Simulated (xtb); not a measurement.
xtb input (GFN2-xTB):

```bash
xtb mol.xyz --gfn 2 --ohess tight --chrg 0 --uhf 0
```
mol.xyz:
```
10

C      0.02792502     0.01655831     0.33573990
C      0.01736240    -0.76033529    -0.87845629
C     -0.01502808     0.77144616    -0.85878755
C     -0.00819487     0.02860495     1.67455810
H     -0.94246670    -1.24048275    -1.22761825
H      0.87357563    -1.28465145    -1.19452708
H      0.93397405     1.26215820    -1.16516830
H     -0.92339086     1.29258158    -1.20437323
H     -0.03502119    -0.88823932     2.22582525
H      0.03122617     0.89426243     2.26043415
```

Output:

```
           -------------------------------------------------
          |                Calculation Setup                |
           -------------------------------------------------

           -------------------------------------------------
          |                 G F N 2 - x T B                 |
           -------------------------------------------------

        Reference                      10.1021/acs.jctc.8b01176
      * Hamiltonian:
        H0-scaling (s, p, d)           1.850000    2.230000    2.230000
        zeta-weighting                 0.500000
      * Dispersion:
        s8                             2.700000
        a1                             0.520000
        a2                             5.000000
        s9                             5.000000
      * Repulsion:
        kExp                           1.500000    1.000000
        rExp                           1.000000
      * Coulomb:
        alpha                          2.000000
        third order                    shell-resolved
        anisotropic                    true
        a3                             3.000000
        a5                             4.000000
        cn-shift                       1.200000
        cn-exp                         4.000000
        max-rad                        5.000000

          ...................................................
          :                      SETUP                      :
          :.................................................:
          :  # basis functions                  22          :
          :  # atomic orbitals                  22          :
          :  # shells                           14          :
          :  # electrons                        22          :
          :  max. iterations                   250          :
          :  Hamiltonian                  GFN2-xTB          :
          :  restarted?                      false          :
          :  GBSA solvation                  false          :
          :  PC potential                    false          :
          :  electronic temp.          300.0000000     K    :
          :  accuracy                    1.0000000          :
          :  -> integral cutoff          0.2500000E+02      :
          :  -> integral neglect         0.1000000E-07      :
          :  -> SCF convergence          0.1000000E-05 Eh   :
          :  -> wf. convergence          0.1000000E-03 e    :
          :  Broyden damping             0.4000000          :
          :  net charge                          0          :
          :  unpaired electrons                  0          :
          ...................................................

 iter      E             dE          RMSdq      gap      omega  full diag
   1    -11.7423146 -0.117423E+02  0.397E+00    5.21       0.0  T
   2    -11.7559468 -0.136321E-01  0.254E+00    5.14       1.0  T
   3    -11.7475160  0.843077E-02  0.150E+00    5.25       1.0  T
   4    -11.7602177 -0.127018E-01  0.352E-01    5.13       1.0  T
   5    -11.7605757 -0.358001E-03  0.584E-02    5.14       1.0  T
   6    -11.7605766 -0.814307E-06  0.306E-02    5.14       1.0  T
[...]
 * 10 selected distances

     #   Z          #   Z                                           value/Å
     1   6 C        2   6 C                                       1.4638806
     1   6 C        3   6 C                                       1.4638467
     2   6 C        3   6 C                                       1.5177149 (max)
     1   6 C        4   6 C                                       1.3071674
     2   6 C        5   1 H                                       1.0810379
     2   6 C        6   1 H                                       1.0810772
     3   6 C        7   1 H                                       1.0810293
     3   6 C        8   1 H                                       1.0810326
     4   6 C        9   1 H                                       1.0784277 (min)
     4   6 C       10   1 H                                       1.0784533

 * 2 distinct bonds (by element types)

   Z      Z             #   av. dist./Å        max./Å        min./Å
   1 H    6 C           6     1.0801763     1.0810772     1.0784277
   6 C    6 C           4     1.4381524     1.5177149     1.3071674

           -------------------------------------------------
          |               Frequency Printout                |
           -------------------------------------------------
 projected vibrational frequencies (cm⁻¹)
eigval :       -0.00    -0.00    -0.00    -0.00     0.00     0.00
eigval :      306.34   337.47   620.20   773.47   819.94   882.28
eigval :      934.60   947.39  1040.64  1055.88  1058.14  1112.49
eigval :     1130.47  1169.62  1418.14  1423.49  1453.90  1896.52
eigval :     3063.31  3067.60  3071.13  3079.70  3080.96  3095.20
 reduced masses (amu)
   1: 10.30   2:  8.76   3:  8.50   4: 10.19   5:  9.72   6: 10.15   7:  8.60   8:  7.90
   9:  1.01  10:  1.29  11:  9.56  12:  3.59  13:  2.34  14:  6.40  15:  4.56  16:  4.53
  17:  3.28  18:  8.76  19:  3.62  20:  9.07  21:  1.92  22:  2.04  23:  3.68  24: 11.82
  25:  2.07  26:  1.49  27:  1.45  28:  1.50  29:  2.10  30:  2.09
 IR intensities (km·mol⁻¹)
   1:  0.02   2:  0.03   3:  0.02   4:  0.03   5:  0.04   6:  0.01   7:  0.02   8:  0.03
   9:  0.01  10:  0.44  11:  0.00  12: 25.87  13:  0.00  14:  5.38  15:  0.13  16:  3.76
  17:  1.20  18: 20.30  19:  0.00  20:  0.84  21:  0.35  22:  0.12  23:  1.76  24: 33.19
  25:  0.03  26: 20.75  27: 36.65  28: 23.78  29: 56.22  30: 45.81
 Raman intensities (Ä⁴*amu⁻¹)
   1:  0.00   2:  0.00   3:  0.00   4:  0.00   5:  0.00   6:  0.00   7:  0.00   8:  0.00
   9:  0.00  10:  0.00  11:  0.00  12:  0.00  13:  0.00  14:  0.00  15:  0.00  16:  0.00
  17:  0.00  18:  0.00  19:  0.00  20:  0.00  21:  0.00  22:  0.00  23:  0.00  24:  0.00
  25:  0.00  26:  0.00  27:  0.00  28:  0.00  29:  0.00  30:  0.00
 output can be read by thermo (or use thermo option).
 writing <g98.out> molden fake output.
 recommended (thermochemical) frequency scaling factor: 1.0
           -------------------------------------------------
          |             Thermodynamic Functions             |
           -------------------------------------------------

c2v symmetry found (for desy threshold:  0.10E+00) used in thermo

          ...................................................
          :                      SETUP                      :
          :.................................................:
          :  # frequencies                          24      :
          :  # imaginary freq.                       0      :
          :  linear?                             false      :
          :  only rotor calc.                    false      :
          :  symmetry                              c2v      :
          :  rotational number                       2      :
          :  scaling factor                  1.0000000      :
          :  rotor cutoff                   50.0000000 cm⁻¹ :
Note: The following floating-point exceptions are signalling: IEEE_UNDERFLOW_FLAG IEEE_DENORMAL
normal termination of xtb
          :  imag. cutoff                  -20.0000000 cm⁻¹ :
          :.................................................:

    mode    ω/cm⁻¹     T·S(HO)/kcal·mol⁻¹    T·S(FR)/kcal·mol⁻¹   T·S(vib)
   ------------------------------------------------------------------------
   ------------------------------------------------------------------------

   temp. (K)  partition function   enthalpy   heat capacity  entropy
                                   cal/mol     cal/K/mol   cal/K/mol   J/K/mol
 298.15  VIB   1.90                  892.388      9.009      4.270
         ROT  0.157E+05              888.752      2.981     22.185
         INT  0.299E+05             1781.140     11.990     26.455
         TR   0.385E+27             1481.254      4.968     37.869
         TOT                        3262.3942    16.9577    64.3242   269.1324

       T/K    H(0)-H(T)+PV         H(T)/Eh          T*S/Eh         G(T)/Eh
   ------------------------------------------------------------------------
    298.15    0.519896E-02    0.891241E-01    0.305625E-01    0.585616E-01
   ------------------------------------------------------------------------

         :::::::::::::::::::::::::::::::::::::::::::::::::::::
         ::                  THERMODYNAMIC                  ::
         :::::::::::::::::::::::::::::::::::::::::::::::::::::
         :: total free energy         -11.489839653119 Eh   ::
         ::.................................................::
         :: total energy              -11.548401241099 Eh   ::
         :: zero point energy           0.083925129897 Eh   ::
         :: G(RRHO) w/o ZPVE           -0.025363541917 Eh   ::
         :: G(RRHO) contrib.            0.058561587980 Eh   ::
         :::::::::::::::::::::::::::::::::::::::::::::::::::::

optimized geometry written to: xtbopt.xyz

           -------------------------------------------------
          | TOTAL ENERGY              -11.548401241099 Eh   |
          | TOTAL ENTHALPY            -11.459277155190 Eh   |
          | TOTAL FREE ENERGY         -11.489839653119 Eh   |
          | GRADIENT NORM               0.000135353221 Eh/α |
          | HOMO-LUMO GAP               5.601945159869 eV   |
           -------------------------------------------------

------------------------------------------------------------------------
------------------------------------------------------------------------
 total:
 SCF:
 ANC optimizer:
 analytical hessian:
```
